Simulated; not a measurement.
# SiH₅ (doublet): trial inputs and their diagnosis at distance H1–H2 along a hydrogen transfer = 1.022 Å

2 inputs are run for SiH₅ (doublet) as typed; the log has to tell whether the result can be used and what must change.

Method: the settings change from run to run; program: unnamed code, Gaussian basis.

5 further runs of the same task are left out: 2 that didn't finish, 3 set aside as unsound or not needed.

### 1 The system

The geometry derives from fragments relaxed apart (PBE0/def2-TZVP) and kept rigid, so it is no stationary point. A hydrogen atom is moved between rigid fragments.

6 atoms, charge 0, spin multiplicity 2.

Atoms are counted from 1 here; the program's logs count them from 0.

Bond lengths: Si3–H4 1.486 Å, Si3–H5 1.486 Å, Si3–H6 1.486 Å. Angles: H4–Si3–H5 111.3°, H4–Si3–H6 111.3°, H5–Si3–H6 111.3°.

### 2 Attempt 1

File in.yaml:

```yaml
crystal:
  periodic: [false, false, false]
  atoms:
    - {symbol: H, position_ang: [-2.731828, 0.000000, -0.000002]}
    - {symbol: H, position_ang: [-1.709828, 0.000000, -0.000001]}
    - {symbol: Si, position_ang: [0.100172, 0.000000, 0.000000]}
    - {symbol: H, position_ang: [0.550146, -1.416253, 0.000000]}
    - {symbol: H, position_ang: [0.550146, 0.708126, -1.226511]}
    - {symbol: H, position_ang: [0.550145, 0.708127, 1.226511]}
basis:
  gaussian: {orbitals: STO-3G}
magnetization: {spin_polarized: false, initial_magnetization: 1}
correlation: {active_space: {ras: {orbitals: [9, 1, 4], electrons: 39, max_holes: 2, max_particles: 2}, fixed_orbitals: true}}
output: {forces: true}
```

Run with:

```
> dft run in.yaml --threads 1 --pin off --events-out ev --progress --plain --max-ram 2393MiB
```

What it wrote:

```text
Functional definition: HF
  name "HF"
  cite "Fock, Z. Phys. 61, 126 (1930) doi:10.1007/BF01340294"
  parent pbe
  exchange = exact_x
  correlation = 0
154 factors; integrals over basis functions are off by at most 4.1e-5 eV
mean field evaluation 1: about -7845.5041 eV, gradient 7.1e0 eV
mean field evaluation 2: about -7845.5191 eV, gradient 7.0e0 eV
mean field evaluation 4: about -7845.9226 eV, gradient 4.5e-1 eV
mean field evaluation 8: about -7845.9240 eV, gradient 5.7e-4 eV
mean field -7845.92395291 eV, -288.3323871111 hartree, gradient 4.4e-6 eV, S^2 0.750000; 0 other end points of the search recorded, 0 dependent functions left out
reference -7845.92395291 eV, -288.3323871111 hartree; 10, 9 occupied and 4, 5 virtual orbitals, 154 factors
Error: 39 electrons in 14 orbitals form no window around the highest filled level of the reference
```

It took 0.06 s on 1 thread of Arm Neoverse V2, shared host.

Diagnosis: The run stopped with an error. The electron count of the restricted space is wrong. To mend it, count the correlated electrons again.

### 3 Attempt 2

File in.yaml:

```yaml
crystal:
  periodic: [false, false, false]
  atoms:
    - {symbol: H, position_ang: [-2.731828, 0.000000, -0.000002]}
    - {symbol: H, position_ang: [-1.709828, 0.000000, -0.000001]}
    - {symbol: Si, position_ang: [0.100172, 0.000000, 0.000000]}
    - {symbol: H, position_ang: [0.550146, -1.416253, 0.000000]}
    - {symbol: H, position_ang: [0.550146, 0.708126, -1.226511]}
    - {symbol: H, position_ang: [0.550145, 0.708127, 1.226511]}
basis:
  gaussian: {orbitals: 6-31G}
magnetization: {spin_polarized: false, initial_magnetization: 1}
correlation: {active_space: {ras: {orbitals: [9, 1, 13], electrons: 20, max_holes: 2, max_particles: 2}, fixed_orbitals: true}}
scf: {lower_state_search: off}
```

Launched as before.

What it wrote:

```text
Functional definition: HF
  name "HF"
  cite "Fock, Z. Phys. 61, 126 (1930) doi:10.1007/BF01340294"
  parent pbe
  exchange = exact_x
  correlation = 0
these checks for a lower state are left out or cut short: stability, starts, cluster_reference, orbital_swaps, neighbouring_geometries, increment
300 factors; integrals over basis functions are off by at most 6.4e-4 eV
mean field evaluation 1: about -7935.6460 eV, gradient 7.4e0 eV
mean field evaluation 2: about -7935.6487 eV, gradient 7.4e0 eV
mean field evaluation 4: about -7936.0303 eV, gradient 3.6e-1 eV
mean field evaluation 8: about -7936.0346 eV, gradient 4.7e-6 eV
mean field -7936.03464829 eV, -291.6438940871 hartree, gradient 2.6e-6 eV, S^2 0.750000; 0 other end points of the search recorded, 0 dependent functions left out
reference -7936.03464829 eV, -291.6438940871 hartree; 10, 9 occupied and 13, 14 virtual orbitals, 300 factors
Error: 20 electrons in 23 orbitals form no window around the highest filled level of the reference
```

It took 0.09 s on 1 thread of Arm Neoverse V2, shared host.

Diagnosis: The run stopped with an error. The electron count of the restricted space is wrong. To mend it, count the correlated electrons again.

### 4 How the runs ended

| attempt | level | ended | cause | time |
| --- | --- | --- | --- | --- |
| 1 | CISD/STO-3G | stopped by an error | the electron count of the restricted space is wrong | 0.06 s |
| 2 | CISD/6-31G | stopped by an error | the electron count of the restricted space is wrong | 0.09 s |

2 stopped by an error.
